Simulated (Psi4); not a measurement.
# TPSSh/def2-TZVPPD run of C2H2 (acetylene)

Aim: the vertical ionisation energy of C2H2 (acetylene) at TPSSh/def2-TZVPPD, from 2 runs. 

The results are computed with Psi4 1.11.

1 further run of the same task is left out (it didn't finish).

**The experiment to reproduce.**

NIST CCCBDB quotes, for the gas: vertical ionisation energy 11.49 eV.

The runs below are set against these values where they give the same quantity.

### Step 1. The system as given

C2H2 has 4 atoms, charge 0, and is taken as a singlet. As SMILES, `C#C`. Geometry: relaxed at PBE0-D4/def2-TZVP.

Bond lengths: C1–C2 1.197 Å, C1–H3 1.065 Å, C2–H4 1.065 Å. Angles: C1–C2–H4 180.0°, C2–C1–H3 180.0°.

### Step 2. Energy and forces at TPSSh/def2-TZVPPD

c2h2.in reads:

```
memory 1600 mb

molecule geom {
  0 1
  C      0.155500    -0.542100     0.200400
  C     -0.155500     0.542100    -0.200400
  H      0.432200    -1.506500     0.556900
  H     -0.432200     1.506500    -0.556900
  units angstrom
  symmetry c1
}

set basis def2-TZVPPD
set puream true
set e_convergence 1e-09
set d_convergence 1e-08
set scf_type pk
set dft_radial_points 99
set dft_spherical_points 590

result, w = gradient('tpssh', return_wfn=True)
oeprop(w, 'WIBERG_LOWDIN_INDICES', 'MAYER_INDICES', 'LOWDIN_CHARGES')
```

Command:

```bash
$ psi4 -n 1 c2h2.in c2h2.out
```

c2h2.out:

```text
[...]
  Running in c1 symmetry.
[...]
  Nuclear repulsion =   24.845404811350292
[...]
  Multiplicity = 1
[...]
  Nalpha       = 7
  Nbeta        = 7
[...]
    Number of basis functions: 108
[...]
   @RKS iter   1:   -77.14025202884140   -3.97977e-01   6.10077e-03 DIIS/ADIIS
[...]
   @RKS iter   8:   -77.36449148676353   -7.88702e-12   2.00926e-09 DIIS
[...]
    Orbital Energies [Eh]
    ---------------------
    Doubly Occupied:
       1A    -10.120486     2A    -10.118069     3A     -0.736137
       4A     -0.554969     5A     -0.481032     6A     -0.283057
       7A     -0.283057
[...]
  @RKS Final Energy:   -77.36449148676353
   => Energetics <=
    Nuclear Repulsion Energy =             24.8454048113502921
    One-Electron Energy =                -152.1121493850191086
    Two-Electron Energy =                  60.3214027349228843
    DFT Exchange-Correlation Energy =     -10.4191496480175783
    Empirical Dispersion Energy =           0.0000000000000000
    VV10 Nonlocal Energy =                  0.0000000000000000
    Total Energy =                        -77.3644914867635123
[...]
 Multipole Moments:
 ------------------------------------------------------------------------------------
     Multipole            Electronic (a.u.)      Nuclear  (a.u.)        Total (a.u.)
 ------------------------------------------------------------------------------------
 L = 1.  Multiply by 2.5417464519 to convert [e a0] to [Debye]
 Dipole X            :         -0.0000000            0.0000000           -0.0000000
 Dipole Y            :         -0.0000000            0.0000000           -0.0000000
 Dipole Z            :          0.0000000            0.0000000            0.0000000
 Magnitude           :                                                    0.0000000
[...]
  -Total Gradient:
     Atom            X                  Y                   Z
    ------   -----------------  -----------------  -----------------
       1       -0.000003179391     0.006153254783     0.000000940860
       2        0.000003179391    -0.006153254701    -0.000000940860
       3        0.000001178555    -0.000942715451    -0.000000348763
       4       -0.000001178555     0.000942715369     0.000000348763
[...]
```

Run time: 29 s. Hardware: 1 thread of Intel Xeon Platinum 8559C (Emerald Rapids), shared host; peak memory 0.58 GiB.

### Step 3. The doublet cation

job.in reads:

```
memory 1.6 GB

molecule molecule1 {
  1 2
  C      0.155500    -0.542100     0.200400
  C     -0.155500     0.542100    -0.200400
  H      0.432200    -1.506500     0.556900
  H     -0.432200     1.506500    -0.556900
  symmetry c1
}

set reference uks
set puream true
set e_convergence 1e-09
set d_convergence 1e-08
set scf_type pk
set dft_radial_points 99
set dft_spherical_points 590
set maxiter 100

e, wfn = gradient('tpssh/def2-TZVPPD', return_wfn=True)
oeprop(wfn, 'WIBERG_LOWDIN_INDICES', 'MAYER_INDICES', 'MULLIKEN_CHARGES', title='TPSSH')
print_variables()
```

Command:

```bash
$ psi4 job.in job.out -n 1
```

job.out:

```text
[...]
  Running in c1 symmetry.
[...]
  Nuclear repulsion =   24.845404811350292
[...]
  Multiplicity = 2
[...]
  Nalpha       = 7
  Nbeta        = 6
[...]
    Number of basis functions: 108
[...]
   @UKS iter   1:   -76.89552275766859   -1.53247e-01   3.29315e-03 ADIIS/DIIS
[...]
   @UKS iter   9:   -76.95162587032630   -1.12266e-12   1.49748e-09 DIIS
[...]
   @S^2 Observed:                7.528223141E-01
[...]
  @UKS Final Energy:   -76.95162587032630
   => Energetics <=
    Nuclear Repulsion Energy =             24.8454048113502921
    One-Electron Energy =                -147.0921089769398691
    Two-Electron Energy =                  55.4597045470587489
    DFT Exchange-Correlation Energy =     -10.1646262517954664
    Empirical Dispersion Energy =           0.0000000000000000
    VV10 Nonlocal Energy =                  0.0000000000000000
    Total Energy =                        -76.9516258703262963
[...]
 Multipole Moments:
 ------------------------------------------------------------------------------------
     Multipole            Electronic (a.u.)      Nuclear  (a.u.)        Total (a.u.)
 ------------------------------------------------------------------------------------
 L = 1.  Multiply by 2.5417464519 to convert [e a0] to [Debye]
 Dipole X            :          0.0000000            0.0000000            0.0000000
 Dipole Y            :          0.0000000            0.0000000            0.0000000
 Dipole Z            :         -0.0000000            0.0000000           -0.0000000
 Magnitude           :                                                    0.0000000
[...]
  -Total Gradient:
     Atom            X                  Y                   Z
    ------   -----------------  -----------------  -----------------
       1       -0.000004635634     0.088232732633     0.000000813295
       2        0.000004635634    -0.088232732929    -0.000000813295
       3        0.000001278026     0.010477036135    -0.000000177142
       4       -0.000001278026    -0.010477035839     0.000000177142
[...]
  Mulliken Charges: (a.u.)
   Center  Symbol    Alpha    Beta     Spin     Total
       1     C     3.05235  2.54257  0.50978  0.40507
       2     C     3.05235  2.54257  0.50978  0.40507
       3     H     0.44765  0.45743 -0.00978  0.09493
       4     H     0.44765  0.45743 -0.00978  0.09493
   Total alpha =  7.00000, Total beta =  6.00000, Total charge =  1.00000
  Mayer Bond Indices:
  Total Bond Index:
  Irrep: 1 Size: 4 x 4
[...]
```

It took 47 s on 1 thread of Intel Xeon Platinum 8559C (Emerald Rapids), shared host; peak memory 0.59 GiB.

### Step 4. Results

Level: TPSSh/def2-TZVPPD.

| quantity | value |
| --- | --- |
| singlet C2H2: total energy | -77.36449 Eh |
| singlet C2H2: dipole moment | 0.00 D |
| singlet C2H2: HOMO energy | -7.70 eV |
| singlet C2H2: LUMO energy | 0.33 eV |
| singlet C2H2: HOMO–LUMO gap | 8.03 eV |
| singlet C2H2: largest force on an atom | 0.316 eV/Å |
| doublet cation: total energy | -76.95163 Eh |
| doublet cation: HOMO energy (highest over α and β) | -16.83 eV |
| doublet cation: LUMO energy (lowest over α and β) | -14.74 eV |
| doublet cation: ⟨S²⟩ | 0.753 |
| doublet cation: largest force on an atom | 4.537 eV/Å |
| vertical ionisation energy (to the doublet cation) | 11.235 eV |

**Reading.** Removing an electron at fixed nuclei costs 11.23 eV (1084 kJ/mol). The largest force (singlet C2H2) is 0.32 eV/Å: the shape isn't a stationary point for this species at this level. −ε(HOMO) before ionisation, 7.70 eV, is 3.53 eV below this ionisation energy. The measured vertical value is 11.49 eV (NIST CCCBDB): this level is 0.26 eV (2.2 %) too low.
